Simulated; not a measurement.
# BC (doublet): one geometry, many settings at distance B1–C2 = 2.105 Å

Aim: run BC (doublet) at one geometry under a spread of methods and options, and see what each costs and gives.

Method: the settings change from run to run; program: unnamed code, Gaussian basis.

29 further runs of the same task are left out: 3 for a known fault of the program, 19 that didn't finish, 7 set aside as unsound or not needed.

## 1. What is computed

The geometry derives from a PBE0/def2-TZVP stationary point (not a proven minimum). One bond is set to the value named and the two fragments are kept rigid.

2 atoms, charge 0, spin multiplicity 2.

Atoms are counted from 1 here; the program's logs count them from 0.

No contacts short enough for the rule that draws bonds.

## 2. NEVPT2(1,4)/cc-pVDZ

Input file in.yaml:

```yaml
crystal:
  periodic: [false, false, false]
  atoms:
    - {symbol: B, position_ang: [0.000000, 0.000000, 0.000000]}
    - {symbol: C, position_ang: [0.000000, 0.000000, 2.105000]}
basis:
  gaussian: {orbitals: cc-pVDZ}
magnetization: {spin_polarized: false, initial_magnetization: 1}
correlation: {method: sc_nevpt2, electrons: outside_noble_gas, active_space: {window: {electrons: 1, orbitals: 4}}}
```

On the command line:

```console
> dft run in.yaml --threads 1 --pin off --events-out ev --progress --plain --max-ram 2393MiB
```

Standard output:

```text
Functional definition: HF
  name "HF"
  cite "Fock, Z. Phys. 61, 126 (1930) doi:10.1007/BF01340294"
  parent pbe
  exchange = exact_x
  correlation = 0
268 factors; integrals over basis functions are off by at most 1.2e-3 eV
mean field evaluation 1: about -1692.3591 eV, gradient 7.1e0 eV
mean field evaluation 2: about -1692.3595 eV, gradient 7.1e0 eV
mean field evaluation 4: about -1692.9228 eV, gradient 1.2e0 eV
mean field evaluation 8: about -1692.9491 eV, gradient 9.7e-4 eV
mean field evaluation 16: about -1690.7231 eV, gradient 2.0e-1 eV
mean field evaluation 32: about -1687.1535 eV, gradient 1.2e1 eV
mean field evaluation 64: about -1691.7430 eV, gradient 3.5e-2 eV
mean field evaluation 96: about -1691.7430 eV, gradient 9.3e-6 eV
mean field -1692.94909087 eV, -62.2147315675 hartree, gradient 1.7e-6 eV, S^2 0.750000; 12 other end points of the search recorded, 0 dependent functions left out
reference -1692.94909087 eV, -62.2147315675 hartree; 6, 5 occupied and 22, 23 virtual orbitals, 268 factors
state -1692.94909087 eV, -62.2147315675 hartree
state -1692.94909087 eV, -62.2147315675 hartree; corrected -1696.44250065 eV, -62.3431120090 hartree
WARN: 3 active orbitals are nearly empty or full. The corrections depend on them more than the energy does, and are more stable in an active space without them
Total energy: -1696.44250065 eV, -62.3431120090 hartree
```

Wall time 0.48 s (1 thread of Arm Neoverse V2, shared host).

From the report: 2 determinants; active occupations 1.00, 0.00, 0.00, 0.00. The report marks this result as in doubt.

## 3. NEVPT2(3,4)/6-31G*

Input file in.yaml:

```yaml
crystal:
  periodic: [false, false, false]
  atoms:
    - {symbol: B, position_ang: [0.000000, 0.000000, 0.000000]}
    - {symbol: C, position_ang: [0.000000, 0.000000, 2.105000]}
basis:
  gaussian: {orbitals: "6-31G*"}
magnetization: {spin_polarized: false, initial_magnetization: 1}
correlation: {method: sc_nevpt2, electrons: valence, active_space: {window: {electrons: 3, orbitals: 4}}}
scf: {lower_state_search: off}
output: {forces: true}
```

Same command.

Standard output, cut to the lines that bear on the results:

```text
Functional definition: HF
  name "HF"
  cite "Fock, Z. Phys. 61, 126 (1930) doi:10.1007/BF01340294"
  parent pbe
[...]
282 factors; integrals over basis functions are off by at most 9.2e-4 eV
[...]
mean field -1692.60648868 eV, -62.2021411689 hartree, gradient 2.8e-6 eV, S^2 0.750000; 0 other end points of the search recorded, 0 dependent functions left out
reference -1692.60648868 eV, -62.2021411689 hartree; 6, 5 occupied and 24, 25 virtual orbitals, 282 factors
state -1693.66841230 eV, -62.2411661422 hartree
state -1693.66841230 eV, -62.2411661422 hartree; corrected -1696.46248030 eV, -62.3438462474 hartree
[...]
Total energy: -1696.46248030 eV, -62.3438462474 hartree
Atom 0 at     0.000000     0.000000     0.000000 Å, force     0.000000     0.000000     2.717889 eV/Å
Atom 1 at     0.000000     0.000000     2.105000 Å, force    -0.000000     0.000000    -2.717889 eV/Å
Dipole moment:    -0.000000     0.000000    -0.161820 e Å
Checks for a lower state left out: stability, starts, cluster_reference, orbital_swaps, neighbouring_geometries, increment
```

Run time: 0.24 s. Hardware: 1 thread of Arm Neoverse V2, shared host.

From the report: 6 determinants; active occupations 1.86, 1.00, 0.07, 0.07.

## 4. CASCI(3,3)/cc-pVDZ

Input file in.yaml:

```yaml
crystal:
  periodic: [false, false, false]
  atoms:
    - {symbol: B, position_ang: [0.000000, 0.000000, 0.000000]}
    - {symbol: C, position_ang: [0.000000, 0.000000, 2.105000]}
basis:
  gaussian: {orbitals: cc-pVDZ}
magnetization: {spin_polarized: false, initial_magnetization: 1}
hamiltonian: {pseudopotentials: {relativity: scalar}}
correlation: {active_space: {window: {electrons: 3, orbitals: 3}, fixed_orbitals: true, states: [{multiplicity: 2, weights: [0.5, 0.5, 0.5, 1]}, {multiplicity: 4, weights: [1]}], root: 0}}
scf: {lower_state_search: full}
output: {forces: true}
```

Launched as before.

Standard output, cut to the lines that bear on the results:

```text
Functional definition: HF
  name "HF"
  cite "Fock, Z. Phys. 61, 126 (1930) doi:10.1007/BF01340294"
  parent pbe
[...]
493 factors; integrals over basis functions are off by at most 1.8e-7 eV
[...]
mean field -1693.51418126 eV, -62.2354982563 hartree, gradient 1.7e-6 eV, S^2 0.750000; 17 other end points of the search recorded, 0 dependent functions left out
reference -1693.51418126 eV, -62.2354982563 hartree; 6, 5 occupied and 22, 23 virtual orbitals, 493 factors
state -1693.55657913 eV, -62.2370563490 hartree
state -1692.48795719 eV, -62.1977852172 hartree
state -1692.24433935 eV, -62.1888324265 hartree
state -1690.85647184 eV, -62.1378292365 hartree
state -1693.46590184 eV, -62.2337240203 hartree
[...]
Total energy: -1693.55657913 eV, -62.2370563490 hartree
Relativity: scalar
Atom 0 at     0.000000     0.000000     0.000000 Å, force    -0.000000    -0.000000     3.000646 eV/Å
Atom 1 at     0.000000     0.000000     2.105000 Å, force     0.000000     0.000000    -3.000646 eV/Å
Dipole moment:     0.000000    -0.000000    -0.141593 e Å
```

Wall time 0.48 s (1 thread of Arm Neoverse V2, shared host).

From the report: 2 determinants; active occupations (of the averaged states) 1.39, 0.86, 0.75.

## 5. CCSD on UHF/cc-pVDZ

Input file in.yaml:

```yaml
crystal:
  periodic: [false, false, false]
  atoms:
    - {symbol: B, position_ang: [0.000000, 0.000000, 0.000000]}
    - {symbol: C, position_ang: [0.000000, 0.000000, 2.105000]}
basis:
  gaussian: {orbitals: cc-pVDZ}
magnetization: {spin_polarized: true, initial_magnetization: 1}
hamiltonian: {pseudopotentials: {relativity: none}}
correlation: {method: ccsd, electrons: outside_noble_gas}
scf: {omitted_lower_state_checks: [cluster_reference]}
output: {forces: true}
```

Same command.

Standard output, cut to the lines that bear on the results:

```text
Functional definition: HF
  name "HF"
  cite "Fock, Z. Phys. 61, 126 (1930) doi:10.1007/BF01340294"
  parent pbe
[...]
268 factors; integrals over basis functions are off by at most 1.2e-3 eV
[...]
mean field -1693.83929415 eV, -62.2474459346 hartree, gradient 2.4e-6 eV, S^2 1.902232; 27 other end points of the search recorded, 0 dependent functions left out
2 core orbitals not correlated: weight in the atoms' cores, before any rotation towards them, 1.000 or more for the frozen orbitals, at most 0.000 for the correlated occupied ones
reference -1693.83929415 eV, -62.2474459346 hartree; 4, 3 occupied and 22, 23 virtual orbitals, 268 factors
second order -2.82730673 eV of doubles, -0.00000000 eV of singles
cycle   1  -3.50299725 eV  change   -6.8e-1 eV  update   9.6e-2
[...]
cycle  38  -4.22012246 eV  change   -1.0e-7 eV  update   1.3e-7
WARN: the results are in doubt because among natural orbitals full CI differs from the method by +0.240 eV
[...]
Total energy: -1698.05941662 eV, -62.4025325747 hartree
Atom 0 at     0.000000     0.000000     0.000000 Å, force    -0.000000     0.000000     3.120345 eV/Å
Atom 1 at     0.000000     0.000000     2.105000 Å, force    -0.000000    -0.000000    -3.120345 eV/Å
Dipole moment:    -0.000000    -0.012385    -0.227679 e Å
In doubt: among natural orbitals full CI differs from the method by +0.240 eV
Checks for a lower state left out: cluster_reference
```

Wall time 1.6 s (1 thread of Arm Neoverse V2, shared host).

From the report: ⟨S²⟩ of the determinant 1.902 (pure doublet: 0.75); correlation -4.2201 eV; T1 0.073; largest double amplitude 0.09. The determinant is far from a pure spin state, so its energy mixes those of several spin states (harmless only where they are near-degenerate, as at dissociation). Mind the lines of doubt at the end of the log.

## 6. HF/aug-cc-pVDZ

Input file in.yaml:

```yaml
crystal:
  periodic: [false, false, false]
  atoms:
    - {symbol: B, position_ang: [0.000000, 0.000000, 0.000000]}
    - {symbol: C, position_ang: [0.000000, 0.000000, 2.105000]}
basis:
  gaussian: {orbitals: aug-cc-pVDZ}
magnetization: {spin_polarized: false, initial_magnetization: 1}
hamiltonian: {xc: hf}
output: {forces: true, orbitals: {seedname: orbitals}}
```

Launched as before.

Standard output, cut to the lines that bear on the results:

```text
Functional definition: HF
  name "HF"
  cite "Fock, Z. Phys. 61, 126 (1930) doi:10.1007/BF01340294"
  parent pbe
[...]
470 factors; integrals over basis functions are off by at most 8.2e-4 eV
[...]
mean field -1693.06479900 eV, -62.2189837629 hartree, gradient 1.2e-5 eV, S^2 0.750000; 4 other end points of the search recorded, 0 dependent functions left out
[...]
reference -1693.06479900 eV, -62.2189837629 hartree; 6, 5 occupied and 40, 41 virtual orbitals, 470 factors
Total energy: -1693.06479900 eV, -62.2189837629 hartree
Atom 0 at     0.000000     0.000000     0.000000 Å, force    -0.000000    -0.000000     3.032076 eV/Å
Atom 1 at     0.000000     0.000000     2.105000 Å, force     0.000000     0.000000    -3.032076 eV/Å
Dipole moment:     0.000000     0.000000    -0.134881 e Å
```

Wall time 0.6 s (1 thread of Arm Neoverse V2, shared host).

## 7. CCSDT(Q) on ROHF/cc-pVDZ

Input file in.yaml:

```yaml
crystal:
  periodic: [false, false, false]
  atoms:
    - {symbol: B, position_ang: [0.000000, 0.000000, 0.000000]}
    - {symbol: C, position_ang: [0.000000, 0.000000, 2.105000]}
basis:
  gaussian: {orbitals: cc-pVDZ, fitting: {mean_field: def2-universal-jkfit}}
magnetization: {spin_polarized: false, initial_magnetization: 1}
correlation: {method: ccsdt_q, electrons: outside_noble_gas}
accuracy: high
scf: {lower_state_search: off}
```

Launched as before.

Standard output, cut to the lines that bear on the results:

```text
Functional definition: HF
  name "HF"
  cite "Fock, Z. Phys. 61, 126 (1930) doi:10.1007/BF01340294"
  parent pbe
[...]
150 factors; integrals over basis functions are off by at most 4.1e-2 eV
[...]
mean field -1692.94902250 eV, -62.2147290546 hartree, gradient 1.8e-8 eV, S^2 0.750000; 0 other end points of the search recorded, 0 dependent functions left out
2 core orbitals not correlated: weight in the atoms' cores, before any rotation towards them, 1.000 or more for the frozen orbitals, at most 0.000 for the correlated occupied ones
reference -1692.94902250 eV, -62.2147290546 hartree; 4, 3 occupied and 22, 23 virtual orbitals, 150 factors
second order -3.49608259 eV of doubles, -0.06287780 eV of singles
cycle   1  -4.34585041 eV  change   -7.9e-1 eV  update   9.9e-2
[...]
cycle  57  -5.11256616 eV  change   5.6e-11 eV  update  7.4e-10
perturbative correction -0.01527121 eV, -0.0005612068 hartree
Total energy: -1698.07685987 eV, -62.4031736023 hartree
Checks for a lower state left out: stability, starts, cluster_reference, orbital_swaps, neighbouring_geometries, increment
```

Wall time 4.1 s (1 thread of Arm Neoverse V2, shared host).

From the report: correlation -5.1278 eV; T1 0.036; largest double amplitude 0.16.

## 8. The runs in one table

Where basis and cores are those of an earlier FCI/cc-pVDZ run (-1698.0848 eV), and the state is the same kind, the miss against it is given. † marks a result that the program doubts.

```csv
level,correlated,functions,energy (eV),from FCI (meV),time
"NEVPT2(1,4)/cc-pVDZ †",outside noble gas,28,-1696.4425,1642.3,0.48 s
"NEVPT2(3,4)/6-31G*",valence,30,-1696.4625,,0.24 s
"CASCI(3,3)/cc-pVDZ (lowest root of an average, relativity set)",,28,-1693.5566,,0.48 s
CCSD on UHF/cc-pVDZ †,outside noble gas,28,-1698.0594,,1.6 s
HF/aug-cc-pVDZ,,46,-1693.0648,,0.6 s
CCSDT(Q) on ROHF/cc-pVDZ,outside noble gas,28,-1698.0769,8.0,4.1 s
```

## 9. Results

| quantity | value |
| --- | --- |
| runs | 6 |
| quickest | NEVPT2(3,4)/6-31G*, 0.24 s |
| slowest | CCSDT(Q) on ROHF/cc-pVDZ, 4.1 s |

**Reading.** Total energies in different bases, with other cores or another treatment of relativity can't be set against each other. CCSDT(Q) on ROHF/cc-pVDZ took 17 times as long as NEVPT2(3,4)/6-31G*; the jobs differ in more than the method. Among the correlated runs with a miss given, it spans +8 to +1642 meV.
